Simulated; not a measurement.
Te:
```
Te
1.0
    4.27805     0.00000     0.00000
   -2.13902     3.70490     0.00000
    0.00000     0.00000     5.92760
Te
3
Direct
  0.28625   0.00000   0.33333
  0.00000   0.28625   0.66667
  0.71375   0.71375   0.00000
```

Relaxed with LDA. Special points in fractions of this cell's reciprocal vectors: Γ (0.000, 0.000, 0.000); M (0.500, 0.000, 0.000); K (0.333, 0.333, 0.000); A (0.000, 0.000, 0.500); L (0.500, 0.000, 0.500); H (0.333, 0.333, 0.500).

### Question
List the band energies nearest the Fermi level at these points for LDA (plane waves, PAW).

### Answer
In eV from the Fermi level; about four levels below and three above (degenerate sets whole), none deeper than 8.9 eV; points with the same levels are listed once.

```
k                          below           above
-  -----------------------------  --------------
Γ  -2.65 -2.65 -1.86 -1.86 -1.23  0.97 0.97 1.65
M        -4.18 -4.02 -0.87 -0.75  0.48 0.50 2.32
K        -3.57 -3.57 -3.42 -3.40  3.04 3.04 3.22
A  -2.73 -2.73 -1.31 -0.88 -0.88  0.17 0.24 0.24
L        -3.75 -2.89 -2.63 -0.38  0.27 2.02 2.65
H        -0.91 -0.04 -0.03 -0.03  0.84 0.84 6.03
```

Space group P3_121 (trigonal Se type). The LDA relaxation kept the symmetry of its start. A crystal of weakly bound chains computed without a dispersion correction: the cell and the soft elastic constants depend strongly on that. The measured gap is 0.33 eV (compiled measured gap; kind and temperature not stated; temperature not stated; as given in Manish Kothakonda, Aaron D. Kaplan, Eric B. Isaacs et al., ACS Materials Au (2022), arXiv:2208.02841), which this level misses. The Fermi level of a semimetal is unsure by some 0.05 eV on such meshes. Spin–orbit coupling is left out wherever it is not named.

Potentials: the later of the program's two PAW sets.
